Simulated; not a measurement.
**BH₃ (triplet): one geometry, many settings at a displaced geometry (v1)**

Aim: run BH₃ (triplet) at one geometry under a spread of methods and options, and see what each costs and gives.

Method: the settings change from run to run; program: unnamed code, Gaussian basis.

29 further runs of the same task are left out: 6 for a known fault of the program, 9 that didn't finish, 14 set aside as unsound or not needed.

### Step 1. The system

The geometry is a PBE0/def2-TZVP stationary point (not a proven minimum) with its atoms shifted at random (size 0.040 Å).

4 atoms, charge 0, spin multiplicity 3.

Atoms are counted from 1 here; the program's logs count them from 0.

Bond lengths: B1–H2 1.283 Å, B1–H3 1.175 Å, B1–H4 1.292 Å. Angles: H2–B1–H3 114.1°, H2–B1–H4 49.7°, H3–B1–H4 118.2°.

### Step 2. NEVPT4(SD)(4,6)/cc-pVDZ

in.yaml reads:

```yaml
crystal:
  periodic: [false, false, false]
  atoms:
    - {symbol: B, position_ang: [-0.114206, -0.000529, 0.095527]}
    - {symbol: H, position_ang: [0.311271, 0.522407, -0.996565]}
    - {symbol: H, position_ang: [0.657304, 0.042583, 0.981331]}
    - {symbol: H, position_ang: [0.256375, -0.559318, -1.009377]}
basis:
  gaussian: {orbitals: cc-pVDZ}
magnetization: {spin_polarized: false, initial_magnetization: 2}
correlation: {method: fic_nevpt4_sd, electrons: valence, active_space: {window: {electrons: 4, orbitals: 6}, states: [{multiplicity: 3, weights: [0.5, 0.5, 0.5]}], root: 2}}
```

Command:

```
> dft run in.yaml --threads 1 --pin off --events-out ev --progress --plain --max-ram 2393MiB
```

What it wrote:

```text
Functional definition: HF
  name "HF"
  cite "Fock, Z. Phys. 61, 126 (1930) doi:10.1007/BF01340294"
  parent pbe
  exchange = exact_x
  correlation = 0
530 factors; integrals over basis functions are off by at most 1.8e-7 eV
mean field evaluation 1: about -713.6365 eV, gradient 1.0e1 eV
mean field evaluation 2: about -713.6371 eV, gradient 1.0e1 eV
mean field evaluation 4: about -714.5127 eV, gradient 5.0e-1 eV
mean field evaluation 8: about -714.5153 eV, gradient 1.4e-4 eV
mean field -714.51534269 eV, -26.2579545279 hartree, gradient 1.3e-6 eV, S^2 2.000000; 0 other end points of the search recorded, 0 dependent functions left out
reference -714.51534269 eV, -26.2579545279 hartree; 5, 3 occupied and 24, 26 virtual orbitals, 530 factors
state -714.96044776 eV, -26.2743118376 hartree
state -709.38736371 eV, -26.0695047764 hartree
state -708.01883516 eV, -26.0192122798 hartree
state -714.96044776 eV, -26.2743118376 hartree; corrected -717.49132815 eV, -26.3673199764 hartree
state -709.38736371 eV, -26.0695047764 hartree; corrected -712.11796804 eV, -26.1698526345 hartree
state -708.01883516 eV, -26.0192122798 hartree; corrected -710.64358829 eV, -26.1156701782 hartree
Total energy: -710.64358829 eV, -26.1156701782 hartree
```

Run time: 1.7 s. Hardware: 1 thread of Intel Xeon Platinum 8259CL at 2.50GHz, shared host.

From the report: 225 determinants; active occupations (of the averaged states) 1.64, 1.31, 0.68, 0.35, 0.02, 0.01.

### Step 3. CCSD/def2-TZVP

in.yaml reads:

```yaml
crystal:
  periodic: [false, false, false]
  atoms:
    - {symbol: B, position_ang: [-0.114206, -0.000529, 0.095527]}
    - {symbol: H, position_ang: [0.311271, 0.522407, -0.996565]}
    - {symbol: H, position_ang: [0.657304, 0.042583, 0.981331]}
    - {symbol: H, position_ang: [0.256375, -0.559318, -1.009377]}
basis:
  gaussian: {orbitals: def2-TZVP}
magnetization: {spin_polarized: false, initial_magnetization: 2}
hamiltonian: {xc: {name: PBE}}
correlation: {method: ccsd, electrons: outside_noble_gas}
output: {forces: true}
```

Launched as before.

What it wrote (excerpt; [...] marks lines left out):

```text
Functional definition: PBE
  name "PBE"
  cite "Perdew, Burke & Ernzerhof, Phys. Rev. Lett. 77, 3865 (1996) doi:10.1103/PhysRevLett.77.3865"
  parent pbe
[...]
344 factors; integrals over basis functions are off by at most 8.9e-4 eV
[...]
mean field -719.06157898 eV, -26.4250256301 hartree, gradient 1.7e-6 eV, S^2 2.000000; 0 other end points of the search recorded, 0 dependent functions left out
1 core orbitals not correlated: weight in the atoms' cores, before any rotation towards them, 1.000 or more for the frozen orbitals, at most 0.000 for the correlated occupied ones
reference -714.57211892 eV, -26.2600410161 hartree; 4, 2 occupied and 44, 46 virtual orbitals, 344 factors
second order -2.77872760 eV of doubles, -0.16274187 eV of singles
cycle   1  -3.31657642 eV  change   -3.8e-1 eV  update   4.1e-2
[...]
cycle   9  -3.43995211 eV  change    2.9e-7 eV  update   4.4e-6
[...]
Total energy: -718.01207104 eV, -26.3864569246 hartree
Atom 0 at    -0.114206    -0.000529     0.095527 Å, force    -0.039105     0.040181    -0.379977 eV/Å
Atom 1 at     0.311271     0.522407    -0.996565 Å, force    -0.111893    -0.133592    -0.065749 eV/Å
Atom 2 at     0.657304     0.042583     0.981331 Å, force     0.141651    -0.088305     0.249780 eV/Å
Atom 3 at     0.256375    -0.559318    -1.009377 Å, force     0.009347     0.181715     0.195946 eV/Å
Dipole moment:     0.164366    -0.010867    -0.273919 e Å
```

It took 3 s on 1 thread of Intel Xeon Platinum 8259CL at 2.50GHz, shared host.

From the report: correlation -3.4400 eV; T1 0.018; largest double amplitude 0.03. The orbitals are Kohn-Sham ones, so correlation energy and T1 don't compare with those on Hartree-Fock orbitals.

### Step 4. BCCD(T) on ROHF/cc-pVDZ

Edit in.yaml of step 3 so:

```diff
@@ -8,6 +8,5 @@
 basis:
-  gaussian: {orbitals: def2-TZVP}
+  gaussian: {orbitals: cc-pVDZ}
 magnetization: {spin_polarized: false, initial_magnetization: 2}
-hamiltonian: {xc: {name: PBE}}
-correlation: {method: ccsd, electrons: outside_noble_gas}
-output: {forces: true}
+correlation: {method: bccd_t, electrons: outside_noble_gas}
+accuracy: high
```

Same command.

What it wrote (excerpt; [...] marks lines left out):

```text
Functional definition: HF
  name "HF"
  cite "Fock, Z. Phys. 61, 126 (1930) doi:10.1007/BF01340294"
  parent pbe
[...]
611 factors; integrals over basis functions are off by at most 2.4e-9 eV
[...]
mean field -714.51534272 eV, -26.2579545289 hartree, gradient 5.1e-8 eV, S^2 2.000000; 0 other end points of the search recorded, 0 dependent functions left out
[...]
1 core orbitals not correlated: weight in the atoms' cores, before any rotation towards them, 1.000 or more for the frozen orbitals, at most 0.000 for the correlated occupied ones
reference -714.51534272 eV, -26.2579545289 hartree; 4, 2 occupied and 24, 26 virtual orbitals, 611 factors
second order -2.33559450 eV of doubles, -0.04511178 eV of singles
cycle   1  -2.82594547 eV  change   -4.4e-1 eV  update   4.3e-2
[...]
cycle  21  -2.96557216 eV  change   1.7e-10 eV  update  4.5e-10
perturbative correction -0.05551566 eV, -0.0020401628 hartree
Total energy: -717.53643053 eV, -26.3689774584 hartree
```

Wall time 1.1 s (1 thread of Intel Xeon Platinum 8259CL at 2.50GHz, shared host).

From the report: correlation -3.0211 eV; largest double amplitude 0.03.

### Step 5. CASSCF(4,6)/cc-pVDZ

Edit in.yaml of step 4 so:

```diff
@@ -10,3 +10,2 @@
 magnetization: {spin_polarized: false, initial_magnetization: 2}
-correlation: {method: bccd_t, electrons: outside_noble_gas}
-accuracy: high
+correlation: {active_space: {window: {electrons: 4, orbitals: 6}}}
```

The command is unchanged.

What it wrote:

```text
Functional definition: HF
  name "HF"
  cite "Fock, Z. Phys. 61, 126 (1930) doi:10.1007/BF01340294"
  parent pbe
  exchange = exact_x
  correlation = 0
261 factors; integrals over basis functions are off by at most 1.3e-3 eV
mean field evaluation 1: about -713.6365 eV, gradient 1.0e1 eV
mean field evaluation 2: about -713.6371 eV, gradient 1.0e1 eV
mean field evaluation 4: about -714.5127 eV, gradient 5.0e-1 eV
mean field evaluation 8: about -714.5153 eV, gradient 1.4e-4 eV
mean field -714.51533516 eV, -26.2579542512 hartree, gradient 1.3e-6 eV, S^2 2.000000; 0 other end points of the search recorded, 0 dependent functions left out
reference -714.51533516 eV, -26.2579542512 hartree; 5, 3 occupied and 24, 26 virtual orbitals, 261 factors
state -715.38918341 eV, -26.2900675822 hartree
Total energy: -715.38918341 eV, -26.2900675822 hartree
```

Wall time 0.78 s (1 thread of Intel Xeon Platinum 8259CL at 2.50GHz, shared host).

From the report: 225 determinants; active occupations 1.97, 1.00, 1.00, 0.02, 0.01, 0.00.

### Step 6. CCSDT(Q)/B on ROHF/6-31G*

Edit in.yaml of step 5 so:

```diff
@@ -8,4 +8,5 @@
 basis:
-  gaussian: {orbitals: cc-pVDZ}
+  gaussian: {orbitals: "6-31G*"}
 magnetization: {spin_polarized: false, initial_magnetization: 2}
-correlation: {active_space: {window: {electrons: 4, orbitals: 6}}}
+correlation: {method: ccsdt_q_b, electrons: outside_noble_gas}
+output: {forces: true}
```

Same command.

What it wrote (excerpt; [...] marks lines left out):

```text
Functional definition: HF
  name "HF"
  cite "Fock, Z. Phys. 61, 126 (1930) doi:10.1007/BF01340294"
  parent pbe
[...]
394 factors; integrals over basis functions are off by at most 2.0e-7 eV
[...]
mean field -714.23199582 eV, -26.2475417225 hartree, gradient 4.6e-6 eV, S^2 2.000000; 0 other end points of the search recorded, 0 dependent functions left out
[...]
1 core orbitals not correlated: weight in the atoms' cores, before any rotation towards them, 1.000 or more for the frozen orbitals, at most 0.000 for the correlated occupied ones
reference -714.23199582 eV, -26.2475417225 hartree; 4, 2 occupied and 16, 18 virtual orbitals, 394 factors
second order -1.85832671 eV of doubles, -0.02846064 eV of singles
cycle   1  -2.25052889 eV  change   -3.6e-1 eV  update   4.8e-2
[...]
cycle  12  -2.45640736 eV  change    1.7e-7 eV  update   6.0e-7
perturbative correction -0.00024450 eV, -0.0000089851 hartree
[...]
Total energy: -716.68864768 eV, -26.3378220132 hartree
Atom 0 at    -0.114206    -0.000529     0.095527 Å, force    -0.160996     0.045187    -0.534367 eV/Å
Atom 1 at     0.311271     0.522407    -0.996565 Å, force    -0.104324     0.065669    -0.026072 eV/Å
Atom 2 at     0.657304     0.042583     0.981331 Å, force     0.254208    -0.091450     0.324837 eV/Å
Atom 3 at     0.256375    -0.559318    -1.009377 Å, force     0.011113    -0.019406     0.235602 eV/Å
Dipole moment:     0.160048    -0.009287    -0.270859 e Å
```

Wall time 9 s (1 thread of Intel Xeon Platinum 8259CL at 2.50GHz, shared host).

From the report: correlation -2.4567 eV; T1 0.014; largest double amplitude 0.04.

### Step 7. All runs side by side

Where basis and cores are those of an earlier FCI/cc-pVDZ run (-717.5517 eV), and the state is the same kind, the miss against it is given.

| level | correlated | functions | energy (eV) | from FCI (meV) | time |
| --- | --- | --- | --- | --- | --- |
| NEVPT4(SD)(4,6)/cc-pVDZ (excited root 2 of an average) | valence | 29 | -710.6436 |  | 1.7 s |
| CCSD/def2-TZVP (on PBE orbitals) | outside noble gas | 49 | -718.0121 |  | 3 s |
| BCCD(T) on ROHF/cc-pVDZ | outside noble gas | 29 | -717.5364 | 15.3 | 1.1 s |
| CASSCF(4,6)/cc-pVDZ |  | 29 | -715.3892 | 2162.5 | 0.78 s |
| CCSDT(Q)/B on ROHF/6-31G* | outside noble gas | 21 | -716.6886 |  | 9 s |

### Step 8. Summary of results

| quantity | value |
| --- | --- |
| runs | 5 |
| quickest | CASSCF(4,6)/cc-pVDZ, 0.78 s |
| slowest | CCSDT(Q)/B on ROHF/6-31G*, 9 s |

What this shows: Total energies in different bases, with other cores or another treatment of relativity can't be set against each other. CCSDT(Q)/B on ROHF/6-31G* took 12 times as long as CASSCF(4,6)/cc-pVDZ; the jobs differ in more than the method. Hartree-Fock, CASSCF and CASCI lack dynamic correlation by design.
